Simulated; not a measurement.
With plane-wave PAW PBE, Pt in the fcc (Cu type) structure (Fm-3m) relaxes to a = 3.970 Å. Pt has 12 nearest neighbours from 2.81 Å (cuboctahedral).

Electronic character: metallic (no gap). Gap from PBE with spin–orbit coupling: none (metallic).

An equation-of-state fit gives a bulk modulus of 248 GPa.

Measured, for comparison: a (Å) 3.913 [static lattice; 0 K; as given in Daniel Mejia-Rodriguez, S. B. Trickey, Physical review. B. (2018), arXiv:1807.09216] against 3.970; B₀ (GPa) 289 [static lattice; 0 K; as given in H. Levämäki, M. P. J. Punkkinen, K. Kokko et al., Physical Review B (2014), arXiv:1402.3671] against 248. The calculation is for a static lattice.

The PBE relaxation kept the symmetry of its start. No spin polarisation was allowed. Spin–orbit coupling is left out wherever it is not named.

Potentials: the earlier of the program's two PAW sets.
